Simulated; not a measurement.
According to r²SCAN+D4 in a plane-wave PAW code, Bi$_{2}$Te$_{3}$ in the trigonal phase (R-3m; Bi on 6c, Te on 3a, Te on 6c) relaxes to a = 4.401 Å, c = 31.598 Å. Bi has 6 nearest neighbours from 3.06 Å (octahedral); Te on 3a has 6 nearest neighbours from 3.26 Å (octahedral); Te on 6c has 3 nearest neighbours from 3.06 Å (trigonal pyramidal). Its formation energy from the elements is -0.27 eV/atom, with no fitted shifts.

It is gapped at this level: 0.74 eV (direct). The valence maximum lies at Γ and the conduction minimum at Γ. The electron mass is 0.092, 0.092, 0.50 mₑ (principal values). The hole mass is 0.15, 0.15, 0.48 mₑ (principal values).

The bulk modulus is 23.5 GPa. Bader charges are Bi +0.78, Te -0.68 to -0.44 e.

Measured, for comparison: a (Å) 4.386 [temperature not stated; as given in Xin Luo, Michael B. Sullivan, Su Ying Quek, Physical Review B (2012), arXiv:1308.1523] against 4.401; c (Å) 30.497 [temperature not stated; as given in Xin Luo, Michael B. Sullivan, Su Ying Quek, Physical Review B (2012), arXiv:1308.1523] against 31.598; B₀ (GPa) 37.0 [temperature not stated; sources disagree; as given in Cormac Toher, Corey Oses, Jose J. Plata et al., Physical Review Materials (2017), arXiv:1611.05714] against 23.5. The calculation is for a static lattice.

Symmetry was held in the r²SCAN+D4 relaxation. The references are the lowest solids computed at this level, not always the standard phases. Spin–orbit coupling is left out wherever it is not named.

Potentials: the later of the program's two PAW sets.
